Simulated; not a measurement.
In DFT-PBEsol with PAW potentials, AlNi in the CsCl type structure (Pm-3m) relaxes to a = 2.862 Å. Its formation energy from the elements is -0.67 eV/atom, with no fitted shifts.

Electronic character: metallic (no gap).

An equation-of-state fit gives a bulk modulus of 1730 kbar. The relaxed-ion elastic constants in GPa are C11 = 224, C12 = 147, C44 = 128. The elastic constants imply a Debye temperature near 529 K. The highest mode at Γ lies at 302 cm⁻¹.

Measured, for comparison: a (Å) 2.882 [static lattice; 0 K; as given in H. Levämäki, M. P. J. Punkkinen, K. Kokko et al., Physical Review B (2014), arXiv:1402.3671] against 2.862; B₀ (GPa) 156 [room temperature; as given in arXiv:1910.09660] against 173; ΔH_f (eV/atom) -0.64 [room temperature; 298 K; as given in Amanda Wang, Ryan Kingsbury, Matthew McDermott et al., Scientific Reports (2021), doi:10.1038/s41598-021-94550-5] against -0.67. The calculation is for a static lattice.

The PBEsol relaxation kept the symmetry of its start; of distortions, only those at the zone centre were tested. No spin polarisation was allowed. As this level gives no gap, shear constants depend on the k-mesh and smearing (Fermi–Dirac, 0.1 eV here). As this level gives no gap, phonon frequencies hold no LO–TO term and depend on the k-mesh and smearing (Fermi–Dirac, 0.1 eV here). The references are the lowest solids computed at this level, not always the standard phases.

Potentials: the later of the program's two PAW sets.
